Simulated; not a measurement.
# BeH (doublet): PBE, BLYP, r2SCAN, B97M-V, PBE0, B3LYP, wB97M-V, B2PLYP over vertical spin and charge gaps, def2-QZVPP

How well do these functionals follow the top wave-function level for BeH (doublet) over vertical spin and charge gaps?

Method: def2-QZVPP, all electrons in the functionals, frozen cores in the correlation of double hybrids and RPA; program: unnamed code, Gaussian basis.

Plan: PBE, BLYP, r2SCAN, B97M-V, PBE0, B3LYP, wB97M-V, B2PLYP, at charge 0, doublet; charge 0, quartet; charge 1, singlet; charge 1, triplet.

2 further runs of the same task are left out: 2 set aside as unsound or not needed.

### 1 What is computed

The geometry is a PBE0/def2-TZVP stationary point (not a proven minimum).

2 atoms, charge 0, spin multiplicity 2.

Atoms are counted from 1 here; the program's logs count them from 0.

Bond lengths: Be1–H2 1.356 Å.

Geometry (Å):

```csv
atom,x (Å),y (Å),z (Å)
Be1,0.0000,0.0000,0.0000
H2,0.0000,0.0000,1.3560
```

No dispersion term is added; B97M-V, wB97M-V hold VV10 nonlocal correlation. B3LYP takes the VWN-RPA correlation.

The geometry shown and the zero of energy belong to the point charge 0, doublet. The yardstick, UCCSD(T), and other wave-function levels (R restricted, U unrestricted, valence and pair active spaces) come from earlier runs.

### 2 PBE, charge 0, doublet

The input, in.yaml:

```yaml
crystal:
  periodic: [false, false, false]
  atoms:
    - {symbol: Be, position_ang: [0.000000, 0.000000, 0.000000]}
    - {symbol: H, position_ang: [0.000000, 0.000000, 1.356000]}
basis:
  gaussian: {orbitals: "def2-QZVPP.json"}
magnetization: {spin_polarized: true, initial_magnetization: 1}
hamiltonian: {xc: {name: PBE}}
output: {orbitals: {seedname: orbitals}}
```

Launch:

```
$ dft run in.yaml --threads 1 --pin off --events-out ev --progress --plain --max-ram 2393MiB
```

The log of the run:

```text
Functional definition: PBE
  name "PBE"
  cite "Perdew, Burke & Ernzerhof, Phys. Rev. Lett. 77, 3865 (1996) doi:10.1103/PhysRevLett.77.3865"
  parent pbe
  parameter kappa = 0.804
  parameter beta = 0.06672455060314922
  exchange = pbe_x(kappa = kappa, mu = beta*pi^2/3)
  correlation = pbe_c(beta = beta)
230 factors; their error is unknown
mean field evaluation 1: about -413.4018 eV, gradient 8.9e0 eV
mean field evaluation 2: about -413.7172 eV, gradient 6.0e0 eV
mean field evaluation 4: about -414.1092 eV, gradient 1.0e-1 eV
mean field evaluation 8: about -414.1079 eV, gradient 4.9e-3 eV
mean field -414.10792122 eV, -15.2181854125 hartree, gradient 7.3e-5 eV, S^2 0.750713; 0 other end points of the search recorded, 0 dependent functions left out
reference -414.10796019 eV, -15.2181868444 hartree; 3, 2 occupied and 63, 64 virtual orbitals, 230 factors
Total energy: -414.10796019 eV, -15.2181868444 hartree
```

It took 0.42 s on 1 thread of Arm Neoverse V2, shared host.

From the report: ⟨S²⟩ of the determinant 0.751 (pure doublet: 0.75).

### 3 PBE, charge 0, quartet

Edit in.yaml of step 2 so:

```diff
@@ -7,3 +7,3 @@
   gaussian: {orbitals: "def2-QZVPP.json"}
-magnetization: {spin_polarized: true, initial_magnetization: 1}
+magnetization: {spin_polarized: true, initial_magnetization: 3}
 hamiltonian: {xc: {name: PBE}}
```

Launched as before.

The log of the run, cut to the lines that bear on the results:

```text
Functional definition: PBE
  name "PBE"
  cite "Perdew, Burke & Ernzerhof, Phys. Rev. Lett. 77, 3865 (1996) doi:10.1103/PhysRevLett.77.3865"
  parent pbe
[...]
230 factors; their error is unknown
[...]
mean field -408.49150114 eV, -15.0117857815 hartree, gradient 2.0e-5 eV, S^2 3.750003; 2 other end points of the search recorded, 0 dependent functions left out
reference -408.49154122 eV, -15.0117872545 hartree; 4, 1 occupied and 62, 65 virtual orbitals, 230 factors
Total energy: -408.49154122 eV, -15.0117872545 hartree
```

Run time: 0.78 s. Hardware: 1 thread of Arm Neoverse V2, shared host.

From the report: ⟨S²⟩ of the determinant 3.750 (pure quartet: 3.75).

From charge 0, doublet: +129.5 kcal/mol.

### 4 PBE, charge 1, singlet

Edit in.yaml of step 3 so:

```diff
@@ -7,3 +7,3 @@
   gaussian: {orbitals: "def2-QZVPP.json"}
-magnetization: {spin_polarized: true, initial_magnetization: 3}
+total_charge: 1
 hamiltonian: {xc: {name: PBE}}
```

Launched as before.

The log of the run, cut to the lines that bear on the results:

```text
Functional definition: PBE
  name "PBE"
  cite "Perdew, Burke & Ernzerhof, Phys. Rev. Lett. 77, 3865 (1996) doi:10.1103/PhysRevLett.77.3865"
  parent pbe
[...]
230 factors; their error is unknown
[...]
mean field -405.67327152 eV, -14.9082177533 hartree, gradient 8.1e-6 eV, S^2 0.000000; 0 other end points of the search recorded, 0 dependent functions left out
reference -405.67330220 eV, -14.9082188805 hartree; 2, 2 occupied and 64, 64 virtual orbitals, 230 factors
Total energy: -405.67330220 eV, -14.9082188805 hartree
```

Run time: 0.3 s. Hardware: 1 thread of Arm Neoverse V2, shared host.

From charge 0, doublet: +194.5 kcal/mol.

### 5 PBE, charge 1, triplet

Edit in.yaml of step 4 so:

```diff
@@ -8,2 +8,3 @@
 total_charge: 1
+magnetization: {spin_polarized: true, initial_magnetization: 2}
 hamiltonian: {xc: {name: PBE}}
```

The command is unchanged.

The log of the run, cut to the lines that bear on the results:

```text
Functional definition: PBE
  name "PBE"
  cite "Perdew, Burke & Ernzerhof, Phys. Rev. Lett. 77, 3865 (1996) doi:10.1103/PhysRevLett.77.3865"
  parent pbe
[...]
230 factors; their error is unknown
[...]
mean field -401.71807940 eV, -14.7628671236 hartree, gradient 3.7e-5 eV, S^2 2.000002; 0 other end points of the search recorded, 0 dependent functions left out
reference -401.71812283 eV, -14.7628687198 hartree; 3, 1 occupied and 63, 65 virtual orbitals, 230 factors
Total energy: -401.71812283 eV, -14.7628687198 hartree
```

It took 0.48 s on 1 thread of Arm Neoverse V2, shared host.

From the report: ⟨S²⟩ of the determinant 2.000 (pure triplet: 2.00).

From charge 0, doublet: +285.7 kcal/mol.

### 6 BLYP, charge 0, doublet

The input, in.yaml:

```yaml
crystal:
  periodic: [false, false, false]
  atoms:
    - {symbol: Be, position_ang: [0.000000, 0.000000, 0.000000]}
    - {symbol: H, position_ang: [0.000000, 0.000000, 1.356000]}
basis:
  gaussian: {orbitals: "def2-QZVPP.json"}
magnetization: {spin_polarized: true, initial_magnetization: 1}
hamiltonian: {xc: {name: BLYP}}
```

The command is unchanged.

The log of the run, cut to the lines that bear on the results:

```text
Functional definition: BLYP
  name "BLYP"
  cite "Becke, Phys. Rev. A 38, 3098 (1988) doi:10.1103/PhysRevA.38.3098"
  cite "Lee, Yang & Parr, Phys. Rev. B 37, 785 (1988) doi:10.1103/PhysRevB.37.785"
[...]
230 factors; their error is unknown
[...]
mean field -414.97319552 eV, -15.2499836565 hartree, gradient 1.8e-5 eV, S^2 0.751039; 0 other end points of the search recorded, 0 dependent functions left out
reference -414.97344016 eV, -15.2499926468 hartree; 3, 2 occupied and 63, 64 virtual orbitals, 230 factors
Total energy: -414.97344016 eV, -15.2499926468 hartree
```

It took 0.51 s on 1 thread of Arm Neoverse V2, shared host.

From the report: ⟨S²⟩ of the determinant 0.751 (pure doublet: 0.75).

### 7 BLYP, charge 0, quartet

Edit in.yaml of step 6 so:

```diff
@@ -7,3 +7,3 @@
   gaussian: {orbitals: "def2-QZVPP.json"}
-magnetization: {spin_polarized: true, initial_magnetization: 1}
+magnetization: {spin_polarized: true, initial_magnetization: 3}
 hamiltonian: {xc: {name: BLYP}}
```

Launched as before.

The log of the run, cut to the lines that bear on the results:

```text
Functional definition: BLYP
  name "BLYP"
  cite "Becke, Phys. Rev. A 38, 3098 (1988) doi:10.1103/PhysRevA.38.3098"
  cite "Lee, Yang & Parr, Phys. Rev. B 37, 785 (1988) doi:10.1103/PhysRevB.37.785"
[...]
230 factors; their error is unknown
[...]
mean field -408.98022704 eV, -15.0297461271 hartree, gradient 2.4e-5 eV, S^2 3.750004; 2 other end points of the search recorded, 0 dependent functions left out
reference -408.98050734 eV, -15.0297564277 hartree; 4, 1 occupied and 62, 65 virtual orbitals, 230 factors
Total energy: -408.98050734 eV, -15.0297564277 hartree
```

Wall time 0.63 s (1 thread of Arm Neoverse V2, shared host).

From the report: ⟨S²⟩ of the determinant 3.750 (pure quartet: 3.75).

From charge 0, doublet: +138.2 kcal/mol.

### 8 BLYP, charge 1, singlet

Edit in.yaml of step 7 so:

```diff
@@ -7,3 +7,3 @@
   gaussian: {orbitals: "def2-QZVPP.json"}
-magnetization: {spin_polarized: true, initial_magnetization: 3}
+total_charge: 1
 hamiltonian: {xc: {name: BLYP}}
```

Launched as before.

The log of the run, cut to the lines that bear on the results:

```text
Functional definition: BLYP
  name "BLYP"
  cite "Becke, Phys. Rev. A 38, 3098 (1988) doi:10.1103/PhysRevA.38.3098"
  cite "Lee, Yang & Parr, Phys. Rev. B 37, 785 (1988) doi:10.1103/PhysRevB.37.785"
[...]
230 factors; their error is unknown
[...]
mean field -406.61397341 eV, -14.9427879099 hartree, gradient 2.2e-5 eV, S^2 0.000000; 0 other end points of the search recorded, 0 dependent functions left out
reference -406.61420163 eV, -14.9427962971 hartree; 2, 2 occupied and 64, 64 virtual orbitals, 230 factors
Total energy: -406.61420163 eV, -14.9427962971 hartree
```

It took 0.3 s on 1 thread of Arm Neoverse V2, shared host.

From charge 0, doublet: +192.8 kcal/mol.

### 9 BLYP, charge 1, triplet

Edit in.yaml of step 8 so:

```diff
@@ -8,2 +8,3 @@
 total_charge: 1
+magnetization: {spin_polarized: true, initial_magnetization: 2}
 hamiltonian: {xc: {name: BLYP}}
```

Same command.

The log of the run, cut to the lines that bear on the results:

```text
Functional definition: BLYP
  name "BLYP"
  cite "Becke, Phys. Rev. A 38, 3098 (1988) doi:10.1103/PhysRevA.38.3098"
  cite "Lee, Yang & Parr, Phys. Rev. B 37, 785 (1988) doi:10.1103/PhysRevB.37.785"
[...]
230 factors; their error is unknown
[...]
mean field -402.47505372 eV, -14.7906854168 hartree, gradient 5.4e-5 eV, S^2 2.000007; 0 other end points of the search recorded, 0 dependent functions left out
reference -402.47533245 eV, -14.7906956599 hartree; 3, 1 occupied and 63, 65 virtual orbitals, 230 factors
Total energy: -402.47533245 eV, -14.7906956599 hartree
```

Run time: 0.48 s. Hardware: 1 thread of Arm Neoverse V2, shared host.

From the report: ⟨S²⟩ of the determinant 2.000 (pure triplet: 2.00).

From charge 0, doublet: +288.2 kcal/mol.

### 10 r2SCAN, charge 0, doublet

The input, in.yaml:

```yaml
crystal:
  periodic: [false, false, false]
  atoms:
    - {symbol: Be, position_ang: [0.000000, 0.000000, 0.000000]}
    - {symbol: H, position_ang: [0.000000, 0.000000, 1.356000]}
basis:
  gaussian: {orbitals: "def2-QZVPP.json"}
magnetization: {spin_polarized: true, initial_magnetization: 1}
hamiltonian: {xc: {name: r2SCAN}}
```

Same command.

The log of the run, cut to the lines that bear on the results:

```text
Functional definition: r2SCAN
  name "r2SCAN"
  cite "Furness, Kaplan, Ning, Perdew & Sun, J. Phys. Chem. Lett. 11, 8208 (2020) doi:10.1021/acs.jpclett.0c02405"
  cite "Furness, Kaplan, Ning, Perdew & Sun, J. Phys. Chem. Lett. 11, 9248 (2020) doi:10.1021/acs.jpclett.0c03077"
  parent r2scan
[...]
230 factors; their error is unknown
[...]
mean field -414.83484749 eV, -15.2448994600 hartree, gradient 6.8e-5 eV, S^2 0.752095; 0 other end points of the search recorded, 0 dependent functions left out
reference -414.83486709 eV, -15.2449001802 hartree; 3, 2 occupied and 63, 64 virtual orbitals, 230 factors
Total energy: -414.83486709 eV, -15.2449001802 hartree
```

Run time: 0.78 s. Hardware: 1 thread of Arm Neoverse V2, shared host.

From the report: ⟨S²⟩ of the determinant 0.752 (pure doublet: 0.75).

### 11 r2SCAN, charge 0, quartet

Edit in.yaml of step 10 so:

```diff
@@ -7,3 +7,3 @@
   gaussian: {orbitals: "def2-QZVPP.json"}
-magnetization: {spin_polarized: true, initial_magnetization: 1}
+magnetization: {spin_polarized: true, initial_magnetization: 3}
 hamiltonian: {xc: {name: r2SCAN}}
```

The command is unchanged.

The log of the run, cut to the lines that bear on the results:

```text
Functional definition: r2SCAN
  name "r2SCAN"
  cite "Furness, Kaplan, Ning, Perdew & Sun, J. Phys. Chem. Lett. 11, 8208 (2020) doi:10.1021/acs.jpclett.0c02405"
  cite "Furness, Kaplan, Ning, Perdew & Sun, J. Phys. Chem. Lett. 11, 9248 (2020) doi:10.1021/acs.jpclett.0c03077"
  parent r2scan
[...]
230 factors; their error is unknown
[...]
mean field -409.28852167 eV, -15.0410757455 hartree, gradient 4.4e-5 eV, S^2 3.750014; 2 other end points of the search recorded, 0 dependent functions left out
reference -409.28853905 eV, -15.0410763842 hartree; 4, 1 occupied and 62, 65 virtual orbitals, 230 factors
Total energy: -409.28853905 eV, -15.0410763842 hartree
```

Wall time 1.6 s (1 thread of Arm Neoverse V2, shared host).

From the report: ⟨S²⟩ of the determinant 3.750 (pure quartet: 3.75).

From charge 0, doublet: +127.9 kcal/mol.

### 12 r2SCAN, charge 1, singlet

Edit in.yaml of step 11 so:

```diff
@@ -7,3 +7,3 @@
   gaussian: {orbitals: "def2-QZVPP.json"}
-magnetization: {spin_polarized: true, initial_magnetization: 3}
+total_charge: 1
 hamiltonian: {xc: {name: r2SCAN}}
```

Launched as before.

The log of the run, cut to the lines that bear on the results:

```text
Functional definition: r2SCAN
  name "r2SCAN"
  cite "Furness, Kaplan, Ning, Perdew & Sun, J. Phys. Chem. Lett. 11, 8208 (2020) doi:10.1021/acs.jpclett.0c02405"
  cite "Furness, Kaplan, Ning, Perdew & Sun, J. Phys. Chem. Lett. 11, 9248 (2020) doi:10.1021/acs.jpclett.0c03077"
  parent r2scan
[...]
230 factors; their error is unknown
[...]
mean field -406.39692888 eV, -14.9348116706 hartree, gradient 1.8e-5 eV, S^2 0.000000; 0 other end points of the search recorded, 0 dependent functions left out
reference -406.39693877 eV, -14.9348120340 hartree; 2, 2 occupied and 64, 64 virtual orbitals, 230 factors
Total energy: -406.39693877 eV, -14.9348120340 hartree
```

Run time: 0.57 s. Hardware: 1 thread of Arm Neoverse V2, shared host.

From charge 0, doublet: +194.6 kcal/mol.

### 13 r2SCAN, charge 1, triplet

Edit in.yaml of step 12 so:

```diff
@@ -8,2 +8,3 @@
 total_charge: 1
+magnetization: {spin_polarized: true, initial_magnetization: 2}
 hamiltonian: {xc: {name: r2SCAN}}
```

The command is unchanged.

The log of the run, cut to the lines that bear on the results:

```text
Functional definition: r2SCAN
  name "r2SCAN"
  cite "Furness, Kaplan, Ning, Perdew & Sun, J. Phys. Chem. Lett. 11, 8208 (2020) doi:10.1021/acs.jpclett.0c02405"
  cite "Furness, Kaplan, Ning, Perdew & Sun, J. Phys. Chem. Lett. 11, 9248 (2020) doi:10.1021/acs.jpclett.0c03077"
  parent r2scan
[...]
230 factors; their error is unknown
[...]
mean field -402.50347027 eV, -14.7917297058 hartree, gradient 2.9e-5 eV, S^2 2.000017; 0 other end points of the search recorded, 0 dependent functions left out
reference -402.50348424 eV, -14.7917302191 hartree; 3, 1 occupied and 63, 65 virtual orbitals, 230 factors
Total energy: -402.50348424 eV, -14.7917302191 hartree
```

Run time: 0.81 s. Hardware: 1 thread of Arm Neoverse V2, shared host.

From the report: ⟨S²⟩ of the determinant 2.000 (pure triplet: 2.00).

From charge 0, doublet: +284.4 kcal/mol.

### 14 B97M-V, charge 0, doublet

The input, in.yaml:

```yaml
crystal:
  periodic: [false, false, false]
  atoms:
    - {symbol: Be, position_ang: [0.000000, 0.000000, 0.000000]}
    - {symbol: H, position_ang: [0.000000, 0.000000, 1.356000]}
basis:
  gaussian: {orbitals: "def2-QZVPP.json"}
magnetization: {spin_polarized: true, initial_magnetization: 1}
hamiltonian: {xc: {name: B97M-V}}
```

Same command.

The log of the run, cut to the lines that bear on the results:

```text
Functional definition: B97M-V
  name "B97M-V"
  cite "Mardirossian & Head-Gordon, J. Chem. Phys. 142, 074111 (2015) doi:10.1063/1.4907719"
  cite "Becke, J. Chem. Phys. 107, 8554 (1997) doi:10.1063/1.475007"
  cite "Vydrov & Van Voorhis, J. Chem. Phys. 133, 244103 (2010) doi:10.1063/1.3521275"
  # Of w^i u^j: cxij and so on, Table III.
[...]
  gx(w, u) = cx00 + cx01*u + cx02*u^2 + (cx10 + cx11*u)*w
[...]
  gos(w, u) = cos00 + cos01*u + cos03*u^3 + cos10*w + cos32*w^3*u^2
[...]
      + integral(e_c_pw_mod_opposite_spin*gos(b97_w_opposite, b97_u_opposite)) + vv10(b, c)
230 factors; their error is unknown
[...]
mean field -415.67867883 eV, -15.2759096898 hartree, gradient 3.7e-5 eV, S^2 0.750428; 0 other end points of the search recorded, 0 dependent functions left out
reference -415.67873469 eV, -15.2759117428 hartree; 3, 2 occupied and 63, 64 virtual orbitals, 230 factors
Total energy: -415.67873469 eV, -15.2759117428 hartree
```

Run time: 1.2 s. Hardware: 1 thread of Arm Neoverse V2, shared host.

From the report: ⟨S²⟩ of the determinant 0.750 (pure doublet: 0.75).

### 15 B97M-V, charge 0, quartet

Edit in.yaml of step 14 so:

```diff
@@ -7,3 +7,3 @@
   gaussian: {orbitals: "def2-QZVPP.json"}
-magnetization: {spin_polarized: true, initial_magnetization: 1}
+magnetization: {spin_polarized: true, initial_magnetization: 3}
 hamiltonian: {xc: {name: B97M-V}}
```

The command is unchanged.

The log of the run, cut to the lines that bear on the results:

```text
Functional definition: B97M-V
  name "B97M-V"
  cite "Mardirossian & Head-Gordon, J. Chem. Phys. 142, 074111 (2015) doi:10.1063/1.4907719"
  cite "Becke, J. Chem. Phys. 107, 8554 (1997) doi:10.1063/1.475007"
  cite "Vydrov & Van Voorhis, J. Chem. Phys. 133, 244103 (2010) doi:10.1063/1.3521275"
  # Of w^i u^j: cxij and so on, Table III.
[...]
  gx(w, u) = cx00 + cx01*u + cx02*u^2 + (cx10 + cx11*u)*w
[...]
  gos(w, u) = cos00 + cos01*u + cos03*u^3 + cos10*w + cos32*w^3*u^2
[...]
      + integral(e_c_pw_mod_opposite_spin*gos(b97_w_opposite, b97_u_opposite)) + vv10(b, c)
230 factors; their error is unknown
[...]
mean field -409.72140830 eV, -15.0569840357 hartree, gradient 6.2e-6 eV, S^2 3.750044; 2 other end points of the search recorded, 0 dependent functions left out
reference -409.72146389 eV, -15.0569860788 hartree; 4, 1 occupied and 62, 65 virtual orbitals, 230 factors
Total energy: -409.72146389 eV, -15.0569860788 hartree
```

Wall time 3 s (1 thread of Arm Neoverse V2, shared host).

From the report: ⟨S²⟩ of the determinant 3.750 (pure quartet: 3.75).

From charge 0, doublet: +137.4 kcal/mol.

### 16 B97M-V, charge 1, singlet

Edit in.yaml of step 15 so:

```diff
@@ -7,3 +7,3 @@
   gaussian: {orbitals: "def2-QZVPP.json"}
-magnetization: {spin_polarized: true, initial_magnetization: 3}
+total_charge: 1
 hamiltonian: {xc: {name: B97M-V}}
```

The command is unchanged.

The log of the run, cut to the lines that bear on the results:

```text
Functional definition: B97M-V
  name "B97M-V"
  cite "Mardirossian & Head-Gordon, J. Chem. Phys. 142, 074111 (2015) doi:10.1063/1.4907719"
  cite "Becke, J. Chem. Phys. 107, 8554 (1997) doi:10.1063/1.475007"
  cite "Vydrov & Van Voorhis, J. Chem. Phys. 133, 244103 (2010) doi:10.1063/1.3521275"
  # Of w^i u^j: cxij and so on, Table III.
[...]
  gx(w, u) = cx00 + cx01*u + cx02*u^2 + (cx10 + cx11*u)*w
[...]
  gos(w, u) = cos00 + cos01*u + cos03*u^3 + cos10*w + cos32*w^3*u^2
[...]
      + integral(e_c_pw_mod_opposite_spin*gos(b97_w_opposite, b97_u_opposite)) + vv10(b, c)
230 factors; their error is unknown
[...]
mean field -407.42935094 eV, -14.9727524815 hartree, gradient 5.5e-5 eV, S^2 0.000000; 0 other end points of the search recorded, 0 dependent functions left out
reference -407.42939348 eV, -14.9727540448 hartree; 2, 2 occupied and 64, 64 virtual orbitals, 230 factors
Total energy: -407.42939348 eV, -14.9727540448 hartree
```

Wall time 0.81 s (1 thread of Arm Neoverse V2, shared host).

From charge 0, doublet: +190.2 kcal/mol.

### 17 B97M-V, charge 1, triplet

Edit in.yaml of step 16 so:

```diff
@@ -8,2 +8,3 @@
 total_charge: 1
+magnetization: {spin_polarized: true, initial_magnetization: 2}
 hamiltonian: {xc: {name: B97M-V}}
```

The command is unchanged.

The log of the run, cut to the lines that bear on the results:

```text
Functional definition: B97M-V
  name "B97M-V"
  cite "Mardirossian & Head-Gordon, J. Chem. Phys. 142, 074111 (2015) doi:10.1063/1.4907719"
  cite "Becke, J. Chem. Phys. 107, 8554 (1997) doi:10.1063/1.475007"
  cite "Vydrov & Van Voorhis, J. Chem. Phys. 133, 244103 (2010) doi:10.1063/1.3521275"
  # Of w^i u^j: cxij and so on, Table III.
[...]
  gx(w, u) = cx00 + cx01*u + cx02*u^2 + (cx10 + cx11*u)*w
[...]
  gos(w, u) = cos00 + cos01*u + cos03*u^3 + cos10*w + cos32*w^3*u^2
[...]
      + integral(e_c_pw_mod_opposite_spin*gos(b97_w_opposite, b97_u_opposite)) + vv10(b, c)
230 factors; their error is unknown
[...]
mean field -403.08992940 eV, -14.8132816812 hartree, gradient 6.0e-6 eV, S^2 2.000038; 0 other end points of the search recorded, 0 dependent functions left out
reference -403.08999029 eV, -14.8132839191 hartree; 3, 1 occupied and 63, 65 virtual orbitals, 230 factors
Total energy: -403.08999029 eV, -14.8132839191 hartree
```

It took 1.1 s on 1 thread of Arm Neoverse V2, shared host.

From the report: ⟨S²⟩ of the determinant 2.000 (pure triplet: 2.00).

From charge 0, doublet: +290.3 kcal/mol.

### 18 PBE0, charge 0, doublet

The input, in.yaml:

```yaml
crystal:
  periodic: [false, false, false]
  atoms:
    - {symbol: Be, position_ang: [0.000000, 0.000000, 0.000000]}
    - {symbol: H, position_ang: [0.000000, 0.000000, 1.356000]}
basis:
  gaussian: {orbitals: "def2-QZVPP.json"}
magnetization: {spin_polarized: true, initial_magnetization: 1}
hamiltonian: {xc: {name: PBE0}}
output: {orbitals: {seedname: orbitals}}
```

Same command.

The log of the run, cut to the lines that bear on the results:

```text
Functional definition: PBE0
  name "PBE0"
  cite "Adamo & Barone, J. Chem. Phys. 110, 6158 (1999) doi:10.1063/1.478522"
  cite "Perdew, Burke & Ernzerhof, Phys. Rev. Lett. 77, 3865 (1996) doi:10.1103/PhysRevLett.77.3865"
  parent pbe
[...]
230 factors; their error is unknown
[...]
mean field -414.34151109 eV, -15.2267696816 hartree, gradient 1.6e-5 eV, S^2 0.751069; 0 other end points of the search recorded, 0 dependent functions left out
reference -414.34154076 eV, -15.2267707722 hartree; 3, 2 occupied and 63, 64 virtual orbitals, 230 factors
Total energy: -414.34154076 eV, -15.2267707722 hartree
```

It took 0.42 s on 1 thread of Arm Neoverse V2, shared host.

From the report: ⟨S²⟩ of the determinant 0.751 (pure doublet: 0.75).

(Part 1 of 2 ends here.)
